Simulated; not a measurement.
With plane-wave PAW LDA, WS₂ in the hexagonal phase (P6_3/mmc; W on 2c, S on 4f) relaxes to a = 3.127 Å, c = 12.158 Å. W has 6 nearest neighbours from 2.39 Å (trigonal prismatic); S has 3 nearest neighbours from 2.39 Å (trigonal pyramidal). Its formation energy from the elements is -92 kJ/mol of atoms, with no fitted shifts.

It is gapped at this level: 0.83 eV (indirect). The valence maximum lies at Γ and the conduction minimum on the K–Γ line, 47 % of the way from K (6 equivalent valleys). The electron mass is 0.42, 0.48, 0.52 mₑ (principal values). The hole mass is 0.58, 0.58, 0.81 mₑ (principal values).

The relaxed-ion elastic constants in GPa are C11 = 262, C12 = 56.2, C13 = 10.5, C33 = 51.3, C44 = 20.3. The elastic constants imply a Debye temperature near 312 K. Perturbation theory gives ε∞ = 14.1 (xx = yy), 6.78 (zz). Letting the ions move raises it to ε0 = 14.2 (xx = yy), 6.82 (zz). Born charges are W -0.67, S +0.34 e. The phonon dispersion is stable (no imaginary branch). Without the LO–TO term the highest mode at Γ lies at 441 cm^-1.

Measured, for comparison: gap (eV) 1.35 [bulk 2H; room temperature; as given in Carlos M. O. Bastos, Rafael Besse, Juarez L. F. Da Silva et al., Physical Review Materials (2019), arXiv:1903.08112] against 0.83 (no spin–orbit coupling); a (Å) 3.153 [room temperature; 300 K; as given in arXiv:1605.07067] against 3.127; c (Å) 12.323 [room temperature; 300 K; as given in arXiv:1605.07067] against 12.158. The calculation is for a static lattice.

The LDA relaxation kept the symmetry of its start. No spin polarisation was allowed. A crystal of weakly bound layers computed without a dispersion correction: the cell and the soft elastic constants depend strongly on that. The references are the lowest solids computed at this level, not always the standard phases. Spin–orbit coupling is left out wherever it is not named.

Potentials: the earlier of the program's two PAW sets. The files were generated under PBE; for other functionals the program regenerates the frozen cores, and for LDA and PBEsol the local potential too.
